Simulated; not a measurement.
With PBE+D3(BJ) (plane waves, PAW), Bi₂Se₃ in the trigonal phase (R-3m; Bi on 6c, Se on 3a, Se on 6c) relaxes to a = 4.144 Å, c = 28.433 Å. Bi has 6 nearest neighbours from 2.86 Å (octahedral); Se on 3a has 6 nearest neighbours from 3.07 Å (octahedral); Se on 6c has 3 nearest neighbours from 2.86 Å (trigonal pyramidal). Its formation energy from the elements is -0.40 eV/atom, with no fitted shifts.

The Kohn–Sham gap is 0.16 eV (direct). The valence maximum lies at Γ and the conduction minimum at Γ. The screened hybrid HSE06 puts the gap at 0.57 eV. Gap from PBE+D3(BJ) with spin–orbit coupling: 0.28 eV (the band order may be inverted). Electrons at the band edge weigh 0.090, 0.094, 0.094 mₑ (principal values). The hole mass is 0.090, 0.13, 0.13 mₑ (principal values).

The bulk modulus is 34.1 GPa. The relaxed-ion elastic constants in GPa are C11 = 86.7, C12 = 23.7, C13 = 24.9, C14 = -14.6, C33 = 45.3, C44 = 28.5. The elastic constants imply a Debye temperature near 192 K. Without the LO–TO term the highest mode at Γ lies at 179 cm⁻¹. Bader charges are Bi +1.01, Se -0.84 to -0.59 e.

Measured, for comparison: gap (eV) 0.30 [temperature not stated; as given in Sudong Park, Byungki Ryu, Journal of the Korean Physical Society (2016), arXiv:1610.06451] against 0.16 (0.28 with spin–orbit coupling); HSE06 0.57; a (Å) 4.143 [temperature not stated; as given in Xin Luo, Michael B. Sullivan, Su Ying Quek, Physical Review B (2012), arXiv:1308.1523] against 4.144; c (Å) 28.636 [temperature not stated; as given in Xin Luo, Michael B. Sullivan, Su Ying Quek, Physical Review B (2012), arXiv:1308.1523] against 28.433. The calculation is for a static lattice.

Symmetry was held in the PBE+D3(BJ) relaxation. The references are the lowest solids computed at this level, not always the standard phases. Scalar-relativistic: spin–orbit coupling is off unless named, which matters more the heavier the elements.

Potentials: the later of the program's two PAW sets.
